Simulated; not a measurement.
# PH₂+ (triplet): one geometry, many settings at distance P1–H2 = 3.140 Å

What do other methods and options give for PH₂+ (triplet) at this geometry, and how long do they take?

Method: the settings change from run to run; program: unnamed code, Gaussian basis.

20 further runs of the same task are left out: 16 that didn't finish, 4 set aside as unsound or not needed.

### 1 The geometry

The geometry derives from a PBE0/def2-TZVP stationary point (not a proven minimum). One bond is set to the value named and the two fragments are kept rigid.

3 atoms, charge 1, spin multiplicity 3.

Atoms are counted from 1 here; the program's logs count them from 0.

Bond lengths: P1–H3 1.416 Å.

Geometry (Å):

```xyz
3

P     0.0000   -0.0673    0.0461
H     0.0000    1.4501   -2.7029
H     0.0000    0.6170    1.2858
```

### 2 HF/cc-pVDZ

The input, in.yaml:

```yaml
crystal:
  periodic: [false, false, false]
  atoms:
    - {symbol: P, position_ang: [0.000000, -0.067266, 0.046115]}
    - {symbol: H, position_ang: [0.000000, 1.450077, -2.702934]}
    - {symbol: H, position_ang: [0.000000, 0.616999, 1.285833]}
basis:
  gaussian: {orbitals: cc-pVDZ, fitting: {mean_field: def2-universal-jkfit}}
total_charge: 1
magnetization: {spin_polarized: false, initial_magnetization: 2}
hamiltonian: {xc: hf, pseudopotentials: {relativity: scalar}}
accuracy: high
output: {orbitals: {seedname: orbitals}}
```

Command:

```
$ dft run in.yaml --threads 1 --pin off --events-out ev --progress --plain --max-ram 2393MiB
```

Log:

```text
Functional definition: HF
  name "HF"
  cite "Fock, Z. Phys. 61, 126 (1930) doi:10.1007/BF01340294"
  parent pbe
  exchange = exact_x
  correlation = 0
164 factors; integrals over basis functions are off by at most 6.8e-1 eV
mean field evaluation 1: about -9306.9761 eV, gradient 9.4e0 eV
mean field evaluation 2: about -9309.1290 eV, gradient 1.3e1 eV
mean field evaluation 4: about -9310.3494 eV, gradient 4.0e0 eV
mean field evaluation 8: about -9310.4546 eV, gradient 2.0e-3 eV
mean field evaluation 16: about -9310.5511 eV, gradient 6.2e-3 eV
mean field evaluation 32: about -9310.4545 eV, gradient 5.5e-2 eV
mean field evaluation 64: about -9310.5511 eV, gradient 1.3e-6 eV
mean field -9310.55107183 eV, -342.1564409717 hartree, gradient 6.1e-9 eV, S^2 2.000000; 2 other end points of the search recorded, 0 dependent functions left out
reference -9310.55107183 eV, -342.1564409717 hartree; 9, 7 occupied and 19, 21 virtual orbitals, 164 factors
Total energy: -9310.55107183 eV, -342.1564409717 hartree
Relativity: scalar
```

It took 0.12 s on 1 thread of Arm Neoverse V2, shared host.

### 3 HF/6-31G

The input, in.yaml:

```yaml
crystal:
  periodic: [false, false, false]
  atoms:
    - {symbol: P, position_ang: [0.000000, -0.067266, 0.046115]}
    - {symbol: H, position_ang: [0.000000, 1.450077, -2.702934]}
    - {symbol: H, position_ang: [0.000000, 0.616999, 1.285833]}
basis:
  gaussian: {orbitals: 6-31G}
total_charge: 1
magnetization: {spin_polarized: true, initial_magnetization: 2}
hamiltonian: {xc: hf}
accuracy: high
output: {orbitals: {seedname: orbitals}}
```

Launched as before.

Log:

```text
Functional definition: HF
  name "HF"
  cite "Fock, Z. Phys. 61, 126 (1930) doi:10.1007/BF01340294"
  parent pbe
  exchange = exact_x
  correlation = 0
334 factors; integrals over basis functions are off by at most 3.9e-9 eV
mean field evaluation 1: about -9285.9867 eV, gradient 7.6e0 eV
mean field evaluation 2: about -9285.9940 eV, gradient 7.6e0 eV
mean field evaluation 4: about -9288.1327 eV, gradient 3.7e0 eV
mean field evaluation 8: about -9289.4819 eV, gradient 3.2e-1 eV
mean field evaluation 16: about -9289.4821 eV, gradient 2.3e-8 eV
mean field evaluation 32: about -9289.3740 eV, gradient 6.9e-2 eV
mean field evaluation 64: about -9281.7771 eV, gradient 9.9e0 eV
mean field evaluation 96: about -9289.4780 eV, gradient 1.0e-1 eV
mean field -9289.48211948 eV, -341.3821712539 hartree, gradient 2.8e-8 eV, S^2 2.035054; 3 other end points of the search recorded, 0 dependent functions left out
reference -9289.48211948 eV, -341.3821712539 hartree; 9, 7 occupied and 8, 10 virtual orbitals, 334 factors
Total energy: -9289.48211948 eV, -341.3821712539 hartree
```

It took 0.18 s on 1 thread of Arm Neoverse V2, shared host.

From the report: ⟨S²⟩ of the determinant 2.035 (pure triplet: 2.00).

### 4 MP2 on UHF/cc-pVDZ

in.yaml, as its differences from that of step 3:

```diff
@@ -7,7 +7,6 @@
 basis:
-  gaussian: {orbitals: 6-31G}
+  gaussian: {orbitals: cc-pVDZ, point_charges: [{charge: -1.00, position_ang: [4.718, 0.202, -0.512]}]}
 total_charge: 1
 magnetization: {spin_polarized: true, initial_magnetization: 2}
-hamiltonian: {xc: hf}
-accuracy: high
-output: {orbitals: {seedname: orbitals}}
+correlation: {method: mp2, electrons: all}
+scf: {lower_state_search: light}
```

Same command.

Log, shortened:

```text
Functional definition: HF
  name "HF"
  cite "Fock, Z. Phys. 61, 126 (1930) doi:10.1007/BF01340294"
  parent pbe
[...]
283 factors; integrals over basis functions are off by at most 6.7e-4 eV
[...]
mean field -9293.83772142 eV, -341.5422366727 hartree, gradient 9.9e-8 eV, S^2 2.020376; 11 other end points of the search recorded, 0 dependent functions left out
reference -9293.83772142 eV, -341.5422366727 hartree; 9, 7 occupied and 19, 21 virtual orbitals, 283 factors
second order -2.10890625 eV of doubles, -0.00000000 eV of singles
Total energy: -9295.94662766 eV, -341.6197375477 hartree
```

Run time: 0.51 s. Hardware: 1 thread of Arm Neoverse V2, shared host.

From the report: ⟨S²⟩ of the determinant 2.020 (pure triplet: 2.00).

### 5 BCCD(T) on UHF/cc-pVDZ

The input, in.yaml:

```yaml
crystal:
  periodic: [false, false, false]
  atoms:
    - {symbol: P, position_ang: [0.000000, -0.067266, 0.046115]}
    - {symbol: H, position_ang: [0.000000, 1.450077, -2.702934]}
    - {symbol: H, position_ang: [0.000000, 0.616999, 1.285833]}
basis:
  gaussian: {orbitals: cc-pVDZ}
total_charge: 1
magnetization: {spin_polarized: true, initial_magnetization: 2}
correlation: {method: bccd_t, electrons: outside_noble_gas}
output: {forces: true}
```

Same command.

Log, shortened:

```text
Functional definition: HF
  name "HF"
  cite "Fock, Z. Phys. 61, 126 (1930) doi:10.1007/BF01340294"
  parent pbe
[...]
283 factors; integrals over basis functions are off by at most 6.7e-4 eV
[...]
mean field -9290.83349256 eV, -341.4318332983 hartree, gradient 3.1e-6 eV, S^2 2.072534; 15 other end points of the search recorded, 0 dependent functions left out
determinant -9290.83349256 eV, -341.4318332983 hartree, with singles and doubles -9293.46024271 eV, -341.5283645862 hartree
determinant -9290.72680063 eV, -341.4279124423 hartree, with singles and doubles -9293.36363841 eV, -341.5248144434 hartree
determinant -9289.87219924 eV, -341.3965064204 hartree, with singles and doubles -9292.00115390 eV, -341.4747440614 hartree
determinant -9288.54895197 eV, -341.3478779802 hartree, with singles and doubles -9290.91109833 eV, -341.4346852580 hartree
[...]
5 core orbitals not correlated: weight in the atoms' cores, before any rotation towards them, 1.000 or more for the frozen orbitals, at most 0.000 for the correlated occupied ones
reference -9290.83349256 eV, -341.4318332983 hartree; 4, 2 occupied and 19, 21 virtual orbitals, 283 factors
second order -1.90421572 eV of doubles, -0.00000000 eV of singles
cycle   1  -2.63849973 eV  change   -7.1e-3 eV  update   7.5e-3
[...]
cycle  23  -2.63003619 eV  change    1.9e-8 eV  update   4.5e-8
perturbative correction -0.04957053 eV, -0.0018216835 hartree
[...]
Total energy: -9293.51309928 eV, -341.5303070290 hartree
Atom 0 at     0.000000    -0.067266     0.046115 Å, force     0.000000    -0.293022    -0.607258 eV/Å
Atom 1 at     0.000000     1.450077    -2.702934 Å, force    -0.000000    -0.040379     0.130601 eV/Å
Atom 2 at     0.000000     0.616999     1.285833 Å, force    -0.000000     0.333401     0.476657 eV/Å
Dipole moment:    -0.000000     0.032093     0.203918 e Å
```

It took 1.8 s on 1 thread of Arm Neoverse V2, shared host.

From the report: ⟨S²⟩ of the determinant 2.073 (pure triplet: 2.00); correlation -2.6796 eV; largest double amplitude 0.07.

### 6 CCSD/pcseg-2

The input, in.yaml:

```yaml
crystal:
  periodic: [false, false, false]
  atoms:
    - {symbol: P, position_ang: [0.000000, -0.067266, 0.046115]}
    - {symbol: H, position_ang: [0.000000, 1.450077, -2.702934]}
    - {symbol: H, position_ang: [0.000000, 0.616999, 1.285833]}
basis:
  gaussian: {orbitals: pcseg-2}
total_charge: 1
magnetization: {spin_polarized: false, initial_magnetization: 2}
hamiltonian: {xc: {name: PBE}}
correlation: {method: ccsd, electrons: outside_noble_gas}
scf: {omitted_lower_state_checks: [cluster_reference]}
```

Same command.

Log, shortened:

```text
Functional definition: PBE
  name "PBE"
  cite "Perdew, Burke & Ernzerhof, Phys. Rev. Lett. 77, 3865 (1996) doi:10.1103/PhysRevLett.77.3865"
  parent pbe
[...]
360 factors; integrals over basis functions are off by at most 7.4e-4 eV
[...]
mean field -9302.84095500 eV, -341.8730994041 hartree, gradient 2.4e-6 eV, S^2 2.000000; 7 other end points of the search recorded, 0 dependent functions left out
5 core orbitals not correlated: weight in the atoms' cores, before any rotation towards them, 1.000 or more for the frozen orbitals, at most 0.000 for the correlated occupied ones
reference -9289.94371197 eV, -341.3991344649 hartree; 4, 2 occupied and 53, 55 virtual orbitals, 360 factors
second order -2.72141342 eV of doubles, -0.52701339 eV of singles
cycle   1  -3.50268636 eV  change   -6.3e-1 eV  update   8.4e-2
[...]
cycle  17  -3.98788046 eV  change    1.0e-6 eV  update   1.9e-6
WARN: these amplitudes may be one of several solutions (largest doubles amplitude 0.07, level shift 3.25 eV)
Total energy: -9293.93159243 eV, -341.5456863687 hartree
Checks for a lower state left out: cluster_reference
```

It took 4.3 s on 1 thread of Arm Neoverse V2, shared host.

From the report: correlation -3.9879 eV; T1 0.108; largest double amplitude 0.07. The orbitals are Kohn-Sham ones, so correlation energy and T1 don't compare with those on Hartree-Fock orbitals. The report flags that the cluster equations may have other roots.

### 7 MRCISD+Q(relaxed)(2,7)/cc-pVDZ

The input, in.yaml:

```yaml
crystal:
  periodic: [false, false, false]
  atoms:
    - {symbol: P, position_ang: [0.000000, -0.067266, 0.046115]}
    - {symbol: H, position_ang: [0.000000, 1.450077, -2.702934]}
    - {symbol: H, position_ang: [0.000000, 0.616999, 1.285833]}
basis:
  gaussian: {orbitals: cc-pVDZ}
total_charge: 1
magnetization: {spin_polarized: false, initial_magnetization: 2}
correlation: {method: fic_mrcisd_q_relaxed, electrons: all, active_space: {window: {electrons: 2, orbitals: 7}}}
accuracy: high
```

Launched as before.

Log, shortened:

```text
Functional definition: HF
  name "HF"
  cite "Fock, Z. Phys. 61, 126 (1930) doi:10.1007/BF01340294"
  parent pbe
[...]
511 factors; integrals over basis functions are off by at most 3.2e-9 eV
[...]
mean field -9290.69448163 eV, -341.4267247409 hartree, gradient 1.3e-8 eV, S^2 2.000000; 7 other end points of the search recorded, 0 dependent functions left out
reference -9290.69448163 eV, -341.4267247409 hartree; 9, 7 occupied and 19, 21 virtual orbitals, 511 factors
state -9290.70017959 eV, -341.4269341371 hartree
contracted CI cycle   1: correlation -0.00000000 eV, -0.0000000000 hartree, residual 1.35e1 eV
contracted CI cycle   2: correlation -2.67233845 eV, -0.0982066268 hartree, residual 2.86e0 eV
contracted CI cycle   3: correlation -2.81936586 eV, -0.1036097843 hartree, residual 1.09e0 eV
contracted CI cycle   4: correlation -2.84127753 eV, -0.1044150233 hartree, residual 4.09e-1 eV
[...]
contracted CI cycle  10: correlation -2.84631856 eV, -0.1046002778 hartree, residual 4.83e-3 eV
contracted CI cycle  11: correlation -2.84631919 eV, -0.1046003009 hartree, residual 2.70e-3 eV
contracted CI cycle  12: correlation -2.84631944 eV, -0.1046003101 hartree, residual 1.82e-3 eV
contracted CI cycle  13: correlation -2.84631950 eV, -0.1046003124 hartree, residual 6.71e-4 eV
contracted CI cycle  14: correlation -2.84631951 eV, -0.1046003127 hartree, residual 1.96e-4 eV
contracted CI cycle  15: correlation -2.84631951 eV, -0.1046003127 hartree, residual 6.42e-5 eV
contracted CI cycle  16: correlation -2.84631951 eV, -0.1046003127 hartree, residual 2.69e-5 eV
contracted CI cycle  17: correlation -2.84631951 eV, -0.1046003127 hartree, residual 1.20e-5 eV
contracted CI cycle  18: correlation -2.84631951 eV, -0.1046003127 hartree, residual 4.69e-6 eV
state -9290.70017959 eV, -341.4269341371 hartree; corrected -9293.74830898 eV, -341.5389508263 hartree
WARN: 3 active orbitals are nearly empty or full. The corrections depend on them more than the energy does, and are more stable in an active space without them
Total energy: -9293.74830898 eV, -341.5389508263 hartree
```

It took 5.5 s on 1 thread of Arm Neoverse V2, shared host.

From the report: 24 determinants; active occupations 1.00, 1.00, 0.00, 0.00, 0.00, 0.00, 0.00. The report marks this result as in doubt.

### 8 All runs side by side

Where basis and cores are those of an earlier FCI/cc-pVDZ run (-9293.5301 eV), and the state is the same kind, the miss against it is given. † marks a result that the program doubts.

```
                                     level         correlated  functions  energy (eV)  from FCI (meV)    time
               HF/cc-pVDZ (relativity set)                            28   -9310.5511                  0.12 s
                                  HF/6-31G                            17   -9289.4821                  0.18 s
MP2 on UHF/cc-pVDZ (beside a point charge)                all         28   -9295.9466                  0.51 s
                    BCCD(T) on UHF/cc-pVDZ  outside noble gas         28   -9293.5131            17.0   1.8 s
          CCSD/pcseg-2 (on PBE orbitals) †  outside noble gas         62   -9293.9316                   4.3 s
          MRCISD+Q(relaxed)(2,7)/cc-pVDZ †                all         28   -9293.7483                   5.5 s
```

### 9 Summary of results

| quantity | value |
| --- | --- |
| runs | 6 |
| quickest | HF/cc-pVDZ (relativity set), 0.12 s |
| slowest | MRCISD+Q(relaxed)(2,7)/cc-pVDZ †, 5.5 s |

In words: Total energies in different bases, with other cores or another treatment of relativity can't be set against each other. MRCISD+Q(relaxed)(2,7)/cc-pVDZ † took 46 times as long as HF/cc-pVDZ (relativity set); the jobs differ in more than the method.
